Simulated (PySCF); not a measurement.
# 2-methyl-1-butene: geometry, NMR shifts, spin-spin couplings, electronic excitations and core binding energies

What NMR shifts, spin-spin couplings, electronic excitations and core binding energies should 2-methyl-1-butene (`C=C(C)CC`) show?

Computed with PySCF 2.14.0, with density-fitted response routines of our own, on a single molecule in the gas phase. Atoms count from 0, in the outputs and in this text.

## (1) The molecule as given

15 atoms, charge 0, multiplicity 1; geometry from: MMFF94s.

Bonds of the start (Å): C0–C1 1.34, C1–C2 1.50, C1–C3 1.51, C3–C4 1.52, C0–H5 1.09, C0–H6 1.09, C2–H7 1.09, C2–H8 1.10, C2–H9 1.09, C3–H10 1.10, C3–H11 1.10, C4–H12 1.09, C4–H13 1.09, C4–H14 1.10.

## (2) Relaxing the molecule at PBE0-D3(BJ)/def2-SVP

Job settings and geometry (Å):

```
{"job": {"xc": "PBE0", "basis": "def2-SVP", "d3": "d3bj", "grid": 1, "kind": "geom"}, "charge": 0, "multiplicity": 1}
C     -0.048528     1.188195    -1.497629
C     -0.346399     0.378909    -0.467885
C     -1.431414    -0.656377    -0.570314
C      0.367421     0.490298     0.858887
C      1.284928    -0.692525     1.134978
H     -0.570115     1.116336    -2.447352
H      0.727484     1.943937    -1.421032
H     -2.180695    -0.500194     0.212499
H     -1.948105    -0.614569    -1.535184
H     -1.016751    -1.663044    -0.461133
H      0.965429     1.409576     0.894036
H     -0.373138     0.578355     1.662865
H      1.816641    -0.542753     2.080275
H      0.721968    -1.627883     1.215043
H      2.031272    -0.808260     0.341947
```

**Question.** This job is followed by: GIAO PBE0/pcSseg-1 NMR shielding, non-relativistic, gas phase; B3LYP/pcJ-1 indirect spin-spin coupling, non-relativistic, gas phase; TDDFT B3LYP/def2-SVPD, vertical, gas phase, core orbitals frozen in the response; GIAO mPW1PW91/pcSseg-2 NMR shielding, non-relativistic, gas phase; delta-SCF UKS SCAN, pcX-2 on the ionised atom, pcseg-1 elsewhere, spin-free X2C. What will the session give for the following? point group; rotational constants (main isotopes); 13C shifts against TMS (PBE0/pcSseg-1); 1H shifts against TMS (PBE0/pcSseg-1, means over atoms taken as alike); largest coupling of the table (B3LYP/pcJ-1); lowest singlet (B3LYP/def2-SVPD); brightest single state of those computed; lowest triplet; vertical ionisation energy (ΔSCF); C1s binding energies, SCAN/pcX-2 (standing for 4 of 5 atoms); range of the shift of C1.

**Answer**, as computed:

| quantity | value |
| --- | --- |
| point group | C1 |
| rotational constants (main isotopes) | 7.24, 3.75, 2.85 GHz |
| 13C shifts against TMS (PBE0/pcSseg-1) | 156.4, 118.4, 35.6, 22.8, 15.7 ppm |
| 1H shifts against TMS (PBE0/pcSseg-1, means over atoms taken as alike) | 5.06, 4.99, 1.97, 1.76, 1.02 ppm |
| largest coupling of the table (B3LYP/pcJ-1) | 1J(C,H) C0–H6, 165.6 Hz |
| lowest singlet (B3LYP/def2-SVPD) | 6.39 eV (194 nm), f = 0.030 |
| brightest single state of those computed | state 2, 6.99 eV, f = 0.314 |
| lowest triplet | 4.34 eV |
| vertical ionisation energy (ΔSCF) | 9.17 eV |
| C1s binding energies, SCAN/pcX-2 (standing for 4 of 5 atoms) | C2 290.66, C3 290.61, C4 290.54, C0 289.67 eV |
| range of the shift of C1 | 156.4 to 163.6 ppm |

**Reading.** Relaxing lowered the energy by 0.021 eV in 3 steps; the close pair that moved most is C3–H11, from 1.097 to 1.106 Å. C1 (fully substituted alkene carbon) lies farthest downfield among carbon, at 156.4 ppm; an sp2 carbon of a C=C bond. At PBE0/pcSseg-1: The largest span, 258 ppm, is at C1, where the paramagnetic term is -233 ppm. Of the pairs tabulated at B3LYP/pcJ-1, C0–H6 couples most strongly (165.6 Hz; Fermi contact 164.4 Hz). Couplings across rotatable bonds belong to this one conformer; where others are populated, the observed values are averages. The lowest singlet, at 6.39 eV, is HOMO→LUMO+1 0.67, HOMO→LUMO 0.30 and is weak; of the 10 states computed, the strongest absorption comes from state 2 at 6.99 eV. The lowest triplet lies 2.05 eV below the lowest singlet (triplets in Tamm-Dancoff, singlets in full TDDFT). ΔSCF puts the ionisation energy at 9.17 eV, 2.34 eV above −ε(HOMO). The dipole moment, 0.56 D, compares with 0.51 D measured (one conformer here). C2 (allylic methyl carbon) binds its C1s electron 0.99 eV more tightly than C0 (terminal =CH2 carbon). Only 4 of the 5 C atoms are covered by sound results. Across the 2 runs the shift of C1 moves most, between 156.4 (PBE0/pcSseg-1) and 163.6 ppm (mPW1PW91/pcSseg-2).

**Sources of the measured values.**

From Muller, Mokrushina, Arlt, J. Chem. Eng. Data 57 (2012) 1231, supporting information: dipole moment (phase not stated) 0.51 D.

Run times: 6 timed runs behind this (inputs of 15 atoms) needed 15 to 59 s of wall time each (median 45 s), on one thread (processor not recorded). Among them: PBE0/pcSseg-1 NMR shielding, 15 s; PBE0-D3(BJ)/def2-SVP geometry optimisation, 28 s; B3LYP/pcJ-1 indirect spin-spin coupling, 35 s; TDDFT B3LYP/def2-SVPD, 54 s; mPW1PW91/pcSseg-2 NMR shielding, 59 s. This isn't a like-for-like benchmark.
